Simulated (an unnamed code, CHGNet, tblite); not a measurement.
Wurtzite AlN, elastic constant C11

Reference value: 410 GPa (measured, temperature not stated, not corrected to a static lattice; as tabulated in Oses et al. (2018), arXiv:1811.08464).

```csv
level (code),value (GPa),cell (Å³/atom),difference (%)
GFN1-xTB (tblite),162,12.96,-60
CHGNet 0.3.0,308,10.63,-25
LDA (unnamed code),397,10.21,-3.2
PBE (unnamed code),373,10.65,-9.0
PBEsol (unnamed code),379,10.46,-7.6
r²SCAN (unnamed code),409,10.40,-0.2
B3LYP (VWN-RPA form) (unnamed code),407,10.52,-0.7
HSE06 (unnamed code),401,10.45,-2.2
Hartree–Fock (unnamed code),465,10.34,+13.4
```

The reference's temperature isn't stated, so close values are not ranked against it. Off by more than 25 %, or 35 % on the side where a correction would as a rule narrow the miss (bounds picked here): GFN1-xTB (-60 %).

The measured value isn't corrected to a static lattice, so vibrations enter the comparison. A static lattice is as a rule stiffer than a warm one, by over a tenth in soft solids.  GFN1-xTB: the method was fitted mainly to molecules. GFN1-xTB: the run uses a supercell at the zone centre in place of a k mesh. Values are at the level's own equilibrium cell; HSE06 at the measured cell. Cutoffs and k meshes differ between the levels. The unnamed code's density-functional and Hartree–Fock values are scalar-relativistic unless marked +SOC, with PAW data made under PBE.

Machine-learned potentials (CHGNet 0.3.0) are trained on DFT data: a solid inside that data is no test of them.

Differences are worked out from the printed values.

The unnamed code is an electronic-structure program.
